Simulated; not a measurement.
Property card for Hf

Hf:
```cif
data_Hf2
_chemical_formula_sum 'Hf2'
_space_group_name_H-M_alt 'P 1'
_space_group_IT_number 1
_cell_length_a 3.19803
_cell_length_b 3.19803
_cell_length_c 5.04572
_cell_angle_alpha 90.000
_cell_angle_beta 90.000
_cell_angle_gamma 120.000
loop_
_space_group_symop_operation_xyz
  'x, y, z'
loop_
_atom_site_label
_atom_site_type_symbol
_atom_site_fract_x
_atom_site_fract_y
_atom_site_fract_z
_atom_site_occupancy
Hf1 Hf 0.33333 0.66667 0.75000 1
Hf2 Hf 0.66667 0.33333 0.25000 1
```

Space group P6_3/mmc (No. 194), hcp (Mg type); conventional cell a = b = 3.1980 Å, c = 5.0457 Å, α = β = 90.00°, γ = 120.00°.

Method: r²SCAN in a plane-wave PAW code. The cell and atoms are relaxed at this level. Other levels are named where they apply.

Cell and energy:

```json
{
  "volume_per_atom": "22.35 Å³",
  "density": "13.26 g/cm³"
}
```

Electronic structure:

```json
{
 "electronic_character": "metallic (no gap)",
 "Density of states at the Fermi level": "0.61 states/eV per atom (mean over ±0.08 eV)"
}
```

Measured values beside these (the calculation is for a static lattice, so differences also hold thermal and zero-point effects unless the basis says static lattice):

| quantity | measured | r²SCAN | basis and source |
|---|---|---|---|
| V (Å³/atom) | 22.30 | 22.35 | static lattice; 0 K; as given in K. Lejaeghere, V. Van Speybroeck, G. Van Oost et al., Critical reviews in solid state and materials sciences (2013), arXiv:1204.2733 |

Symmetry was held in the r²SCAN relaxation. The run is not spin-polarised. Axis ratios of metals converge slowly with the k-mesh, so a and c are less sure than the volume. Spin–orbit coupling is left out wherever it is not named.

Potentials: the earlier of the program's two PAW sets. The files were generated under PBE; for other functionals the program regenerates the frozen cores, and for LDA and PBEsol the local potential too.
